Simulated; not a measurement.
**SiO (singlet): from Hartree-Fock to the top rungs at distance Si1–O2 = 1.355 Å, 6-31G**

How much of the correlation energy of SiO (singlet) does each wave-function method recover here?

Computed with an electronic-structure code, Gaussian basis. Level: 6-31G, core rule «outside noble gas», up to 6 orbitals frozen.

To be run: UHF; CCSD(T) on RHF; BCCD(T) on RHF; CISD; CCSDT(Q) on RHF; CISDTQ; CCSDTQ on RHF; CASSCF and MRCISD+Q, 2 electrons in 2 orbitals; CASSCF and NEVPT2, 2 electrons in 2 orbitals; CASSCF and MRCISD+Q, 10 electrons in 8 orbitals; CASSCF and NEVPT2, 10 electrons in 8 orbitals; Full CI.

24 further runs of the same task are left out: 3 for a known fault of the program, 17 that didn't finish, 4 set aside as unsound or not needed.

**1. The geometry**

The geometry derives from a PBE0/def2-TZVP stationary point (not a proven minimum). One bond is set to the value named and the two fragments are kept rigid.

2 atoms, charge 0, spin multiplicity 1.

Atoms are counted from 1 here; the program's logs count them from 0.

Bond lengths: Si1–O2 1.355 Å.

In the tables R marks a restricted determinant and U an unrestricted one; 'pair' is the active space of 2 electrons in 2 orbitals; 'valence' is the active space of 10 electrons in 8 orbitals; energies count from the table's Hartree-Fock row.

**2. UHF**

File in.yaml:

```yaml
crystal:
  periodic: [false, false, false]
  atoms:
    - {symbol: Si, position_ang: [0.000000, 0.000000, 0.000000]}
    - {symbol: O, position_ang: [0.000000, 0.000000, 1.355000]}
basis:
  gaussian: {orbitals: 6-31G}
magnetization: {spin_polarized: true, initial_magnetization: 0}
hamiltonian: {xc: hf}
output: {orbitals: {seedname: orbitals}}
```

Command:

```sh
> dft run in.yaml --threads 1 --pin off --events-out ev --progress --plain --max-ram 2393MiB
```

Output:

```text
Functional definition: HF
  name "HF"
  cite "Fock, Z. Phys. 61, 126 (1930) doi:10.1007/BF01340294"
  parent pbe
  exchange = exact_x
  correlation = 0
218 factors; integrals over basis functions are off by at most 1.1e-4 eV
mean field evaluation 1: about -9890.8134 eV, gradient 3.2e1 eV
mean field evaluation 2: about -9890.8570 eV, gradient 3.2e1 eV
mean field evaluation 4: about -9895.1996 eV, gradient 9.9e-1 eV
mean field evaluation 8: about -9895.2342 eV, gradient 3.7e-5 eV
mean field -9895.23424607 eV, -363.6431513124 hartree, gradient 8.7e-6 eV, S^2 0.000000; 0 other end points of the search recorded, 0 dependent functions left out
reference -9895.23424607 eV, -363.6431513124 hartree; 11, 11 occupied and 11, 11 virtual orbitals, 218 factors
Total energy: -9895.23424607 eV, -363.6431513124 hartree
```

Wall time 0.09 s (1 thread of Arm Neoverse V2, shared host).

From the report: ⟨S²⟩ of the determinant 0.000 (pure singlet: 0.00).

The unrestricted search falls back on the restricted solution.

**3. CCSD(T) on RHF**

File in.yaml:

```yaml
crystal:
  periodic: [false, false, false]
  atoms:
    - {symbol: Si, position_ang: [0.000000, 0.000000, 0.000000]}
    - {symbol: O, position_ang: [0.000000, 0.000000, 1.355000]}
basis:
  gaussian: {orbitals: 6-31G}
magnetization: {spin_polarized: false}
correlation: {method: ccsd_t, electrons: outside_noble_gas}
output: {forces: true}
```

The command is unchanged.

Output:

```text
Functional definition: HF
  name "HF"
  cite "Fock, Z. Phys. 61, 126 (1930) doi:10.1007/BF01340294"
  parent pbe
  exchange = exact_x
  correlation = 0
218 factors; integrals over basis functions are off by at most 1.1e-4 eV
mean field evaluation 1: about -9890.8693 eV, gradient 4.5e1 eV
mean field evaluation 2: about -9890.8780 eV, gradient 4.5e1 eV
mean field evaluation 4: about -9895.2222 eV, gradient 1.4e0 eV
mean field evaluation 8: about -9895.2343 eV, gradient 4.0e-5 eV
mean field evaluation 16: about -9895.2100 eV, gradient 1.4e0 eV
mean field -9895.23424607 eV, -363.6431513124 hartree, gradient 1.8e-6 eV, S^2 0.000000; 0 other end points of the search recorded, 0 dependent functions left out
6 core orbitals not correlated: weight in the atoms' cores, before any rotation towards them, 1.000 or more for the frozen orbitals, at most 0.000 for the correlated occupied ones
reference -9895.23424607 eV, -363.6431513124 hartree; 5, 5 occupied and 11, 11 virtual orbitals, 218 factors
second order -4.96078297 eV of doubles, -0.00000000 eV of singles
cycle   1  -4.53278240 eV  change    4.3e-1 eV  update   1.2e-1
cycle   2  -4.80926320 eV  change   -2.8e-1 eV  update   4.3e-2
cycle   3  -4.87841304 eV  change   -6.9e-2 eV  update   1.7e-2
cycle   4  -4.87265783 eV  change    5.8e-3 eV  update   3.2e-3
cycle   5  -4.87443800 eV  change   -1.8e-3 eV  update   1.1e-3
cycle   6  -4.87453641 eV  change   -9.8e-5 eV  update   2.8e-4
cycle   7  -4.87430246 eV  change    2.3e-4 eV  update   9.1e-5
cycle   8  -4.87427768 eV  change    2.5e-5 eV  update   2.9e-5
cycle   9  -4.87427616 eV  change    1.5e-6 eV  update   7.7e-6
cycle  10  -4.87427351 eV  change    2.6e-6 eV  update   1.9e-6
perturbative correction -0.17980537 eV, -0.0066077253 hartree
the calculation of the forces begins
Total energy: -9900.28832495 eV, -363.8288852854 hartree
Atom 0 at     0.000000     0.000000     0.000000 Å, force    -0.000000     0.000000   -21.905315 eV/Å
Atom 1 at     0.000000     0.000000     1.355000 Å, force    -0.000000    -0.000000    21.905315 eV/Å
Dipole moment:     0.000000    -0.000000    -0.520302 e Å
```

Run time: 0.21 s. Hardware: 1 thread of Arm Neoverse V2, shared host.

From the report: correlation -5.0541 eV; T1 0.024; largest double amplitude 0.07.

**4. BCCD(T) on RHF**

Edit in.yaml of step 3 so:

```diff
@@ -8,3 +8,2 @@
 magnetization: {spin_polarized: false}
-correlation: {method: ccsd_t, electrons: outside_noble_gas}
-output: {forces: true}
+correlation: {method: bccd_t, electrons: outside_noble_gas}
```

The command is unchanged.

Output:

```text
Functional definition: HF
  name "HF"
  cite "Fock, Z. Phys. 61, 126 (1930) doi:10.1007/BF01340294"
  parent pbe
  exchange = exact_x
  correlation = 0
218 factors; integrals over basis functions are off by at most 1.1e-4 eV
mean field evaluation 1: about -9890.8693 eV, gradient 4.5e1 eV
mean field evaluation 2: about -9890.8780 eV, gradient 4.5e1 eV
mean field evaluation 4: about -9895.2222 eV, gradient 1.4e0 eV
mean field evaluation 8: about -9895.2343 eV, gradient 4.0e-5 eV
mean field evaluation 16: about -9895.2100 eV, gradient 1.4e0 eV
mean field -9895.23424607 eV, -363.6431513124 hartree, gradient 1.8e-6 eV, S^2 0.000000; 0 other end points of the search recorded, 0 dependent functions left out
6 core orbitals not correlated: weight in the atoms' cores, before any rotation towards them, 1.000 or more for the frozen orbitals, at most 0.000 for the correlated occupied ones
reference -9895.23424607 eV, -363.6431513124 hartree; 5, 5 occupied and 11, 11 virtual orbitals, 218 factors
second order -4.96078297 eV of doubles, -0.00000000 eV of singles
cycle   1  -4.46984076 eV  change    4.9e-1 eV  update   1.2e-1
cycle   2  -4.76349962 eV  change   -2.9e-1 eV  update   6.0e-2
cycle   3  -4.83605227 eV  change   -7.3e-2 eV  update   1.9e-2
cycle   4  -4.83264593 eV  change    3.4e-3 eV  update   6.0e-3
cycle   5  -4.83266309 eV  change   -1.7e-5 eV  update   1.5e-3
cycle   6  -4.83329314 eV  change   -6.3e-4 eV  update   3.9e-4
cycle   7  -4.83297443 eV  change    3.2e-4 eV  update   1.1e-4
cycle   8  -4.83290695 eV  change    6.7e-5 eV  update   2.8e-5
cycle   9  -4.83291030 eV  change   -3.4e-6 eV  update   1.0e-5
perturbative correction -0.22920378 eV, -0.0084230835 hartree
Total energy: -9900.29636015 eV, -363.8291805736 hartree
```

Wall time 0.18 s (1 thread of Arm Neoverse V2, shared host).

From the report: correlation -5.0621 eV; largest double amplitude 0.07.

**5. CISD**

File in.yaml:

```yaml
crystal:
  periodic: [false, false, false]
  atoms:
    - {symbol: Si, position_ang: [0.000000, 0.000000, 0.000000]}
    - {symbol: O, position_ang: [0.000000, 0.000000, 1.355000]}
basis:
  gaussian: {orbitals: 6-31G}
correlation: {active_space: {ras: {orbitals: [5, 0, 11], electrons: 10, max_holes: 2, max_particles: 2}, fixed_orbitals: true}}
```

Launched as before.

Output:

```text
Functional definition: HF
  name "HF"
  cite "Fock, Z. Phys. 61, 126 (1930) doi:10.1007/BF01340294"
  parent pbe
  exchange = exact_x
  correlation = 0
218 factors; integrals over basis functions are off by at most 1.1e-4 eV
mean field evaluation 1: about -9890.8693 eV, gradient 4.5e1 eV
mean field evaluation 2: about -9890.8780 eV, gradient 4.5e1 eV
mean field evaluation 4: about -9895.2222 eV, gradient 1.4e0 eV
mean field evaluation 8: about -9895.2343 eV, gradient 4.0e-5 eV
mean field -9895.23424607 eV, -363.6431513124 hartree, gradient 1.8e-6 eV, S^2 0.000000; 0 other end points of the search recorded, 0 dependent functions left out
reference -9895.23424607 eV, -363.6431513124 hartree; 11, 11 occupied and 11, 11 virtual orbitals, 218 factors
state -9899.80104220 eV, -363.8109779748 hartree
Total energy: -9899.80104220 eV, -363.8109779748 hartree
```

It took 0.24 s on 1 thread of Arm Neoverse V2, shared host.

From the report: 1,206 determinants.

**6. CCSDT(Q) on RHF**

File in.yaml:

```yaml
crystal:
  periodic: [false, false, false]
  atoms:
    - {symbol: Si, position_ang: [0.000000, 0.000000, 0.000000]}
    - {symbol: O, position_ang: [0.000000, 0.000000, 1.355000]}
basis:
  gaussian: {orbitals: 6-31G}
magnetization: {spin_polarized: false}
correlation: {method: ccsdt_q, electrons: outside_noble_gas}
```

The command is unchanged.

Output:

```text
Functional definition: HF
  name "HF"
  cite "Fock, Z. Phys. 61, 126 (1930) doi:10.1007/BF01340294"
  parent pbe
  exchange = exact_x
  correlation = 0
395 factors; integrals over basis functions are off by at most 4.8e-8 eV
mean field evaluation 1: about -9890.8689 eV, gradient 4.5e1 eV
mean field evaluation 2: about -9890.8778 eV, gradient 4.5e1 eV
mean field evaluation 4: about -9895.2224 eV, gradient 1.4e0 eV
mean field evaluation 8: about -9895.2343 eV, gradient 4.0e-5 eV
mean field evaluation 16: about -9895.2097 eV, gradient 1.4e0 eV
mean field -9895.23434475 eV, -363.6431549388 hartree, gradient 2.0e-6 eV, S^2 0.000000; 0 other end points of the search recorded, 0 dependent functions left out
6 core orbitals not correlated: weight in the atoms' cores, before any rotation towards them, 1.000 or more for the frozen orbitals, at most 0.000 for the correlated occupied ones
reference -9895.23434475 eV, -363.6431549388 hartree; 5, 5 occupied and 11, 11 virtual orbitals, 395 factors
second order -4.96085872 eV of doubles, -0.00000000 eV of singles
cycle   1  -4.53283370 eV  change    4.3e-1 eV  update   1.3e-1
cycle   2  -4.88885396 eV  change   -3.6e-1 eV  update   8.8e-2
cycle   3  -5.07041963 eV  change   -1.8e-1 eV  update   2.2e-2
cycle   4  -5.06496260 eV  change    5.5e-3 eV  update   6.4e-3
cycle   5  -5.06244233 eV  change    2.5e-3 eV  update   2.6e-3
cycle   6  -5.06276561 eV  change   -3.2e-4 eV  update   1.1e-3
cycle   7  -5.06294946 eV  change   -1.8e-4 eV  update   2.6e-4
cycle   8  -5.06295972 eV  change   -1.0e-5 eV  update   1.3e-4
cycle   9  -5.06289860 eV  change    6.1e-5 eV  update   3.7e-5
cycle  10  -5.06290415 eV  change   -5.6e-6 eV  update   1.3e-5
cycle  11  -5.06289570 eV  change    8.4e-6 eV  update   5.5e-6
cycle  12  -5.06289484 eV  change    8.6e-7 eV  update   2.2e-6
cycle  13  -5.06289655 eV  change   -1.7e-6 eV  update   7.9e-7
cycle  14  -5.06289657 eV  change   -2.2e-8 eV  update   2.8e-7
perturbative correction -0.02559558 eV, -0.0009406203 hartree
Total energy: -9900.32283690 eV, -363.8301535762 hartree
```

Wall time 0.48 s (1 thread of Arm Neoverse V2, shared host).

From the report: correlation -5.0885 eV; T1 0.022; largest double amplitude 0.08.

**7. CISDTQ**

File in.yaml:

```yaml
crystal:
  periodic: [false, false, false]
  atoms:
    - {symbol: Si, position_ang: [0.000000, 0.000000, 0.000000]}
    - {symbol: O, position_ang: [0.000000, 0.000000, 1.355000]}
basis:
  gaussian: {orbitals: 6-31G}
correlation: {active_space: {ras: {orbitals: [5, 0, 11], electrons: 10, max_holes: 4, max_particles: 4}, fixed_orbitals: true}}
```

Same command.

Output:

```text
Functional definition: HF
  name "HF"
  cite "Fock, Z. Phys. 61, 126 (1930) doi:10.1007/BF01340294"
  parent pbe
  exchange = exact_x
  correlation = 0
218 factors; integrals over basis functions are off by at most 1.1e-4 eV
mean field evaluation 1: about -9890.8693 eV, gradient 4.5e1 eV
mean field evaluation 2: about -9890.8780 eV, gradient 4.5e1 eV
mean field evaluation 4: about -9895.2222 eV, gradient 1.4e0 eV
mean field evaluation 8: about -9895.2343 eV, gradient 4.0e-5 eV
mean field -9895.23424607 eV, -363.6431513124 hartree, gradient 1.8e-6 eV, S^2 0.000000; 0 other end points of the search recorded, 0 dependent functions left out
reference -9895.23424607 eV, -363.6431513124 hartree; 11, 11 occupied and 11, 11 virtual orbitals, 218 factors
state -9900.28724276 eV, -363.8288455157 hartree
Total energy: -9900.28724276 eV, -363.8288455157 hartree
```

Wall time 1.2 s (1 thread of Arm Neoverse V2, shared host).

From the report: 139,540 determinants.

**8. CCSDTQ on RHF**

File in.yaml:

```yaml
crystal:
  periodic: [false, false, false]
  atoms:
    - {symbol: Si, position_ang: [0.000000, 0.000000, 0.000000]}
    - {symbol: O, position_ang: [0.000000, 0.000000, 1.355000]}
basis:
  gaussian: {orbitals: 6-31G}
magnetization: {spin_polarized: false}
correlation: {method: ccsdtq, electrons: outside_noble_gas}
```

Launched as before.

Output:

```text
Functional definition: HF
  name "HF"
  cite "Fock, Z. Phys. 61, 126 (1930) doi:10.1007/BF01340294"
  parent pbe
  exchange = exact_x
  correlation = 0
395 factors; integrals over basis functions are off by at most 4.8e-8 eV
mean field evaluation 1: about -9890.8689 eV, gradient 4.5e1 eV
mean field evaluation 2: about -9890.8778 eV, gradient 4.5e1 eV
mean field evaluation 4: about -9895.2224 eV, gradient 1.4e0 eV
mean field evaluation 8: about -9895.2343 eV, gradient 4.0e-5 eV
mean field evaluation 16: about -9895.2097 eV, gradient 1.4e0 eV
mean field -9895.23434475 eV, -363.6431549388 hartree, gradient 2.0e-6 eV, S^2 0.000000; 0 other end points of the search recorded, 0 dependent functions left out
6 core orbitals not correlated: weight in the atoms' cores, before any rotation towards them, 1.000 or more for the frozen orbitals, at most 0.000 for the correlated occupied ones
reference -9895.23434475 eV, -363.6431549388 hartree; 5, 5 occupied and 11, 11 virtual orbitals, 395 factors
second order -4.96085872 eV of doubles, -0.00000000 eV of singles
cycle   1  -4.53283285 eV  change    4.3e-1 eV  update   1.3e-1
cycle   2  -4.91551412 eV  change   -3.8e-1 eV  update   9.2e-2
cycle   3  -5.07655528 eV  change   -1.6e-1 eV  update   2.4e-2
cycle   4  -5.08240349 eV  change   -5.8e-3 eV  update   1.0e-2
cycle   5  -5.08204685 eV  change    3.6e-4 eV  update   3.9e-3
cycle   6  -5.08522066 eV  change   -3.2e-3 eV  update   2.1e-3
cycle   7  -5.08620852 eV  change   -9.9e-4 eV  update   7.6e-4
cycle   8  -5.08569402 eV  change    5.1e-4 eV  update   2.3e-4
cycle   9  -5.08545278 eV  change    2.4e-4 eV  update   1.0e-4
cycle  10  -5.08549762 eV  change   -4.5e-5 eV  update   4.1e-5
cycle  11  -5.08550136 eV  change   -3.7e-6 eV  update   2.0e-5
cycle  12  -5.08548040 eV  change    2.1e-5 eV  update   1.2e-5
cycle  13  -5.08547960 eV  change    8.0e-7 eV  update   3.8e-6
cycle  14  -5.08548131 eV  change   -1.7e-6 eV  update   1.0e-6
cycle  15  -5.08548137 eV  change   -6.3e-8 eV  update   6.3e-7
Total energy: -9900.31982612 eV, -363.8300429321 hartree
```

It took 3.6 s on 1 thread of Arm Neoverse V2, shared host.

From the report: correlation -5.0855 eV; T1 0.021; largest double amplitude 0.08.

(Part 1 of 2 ends here.)
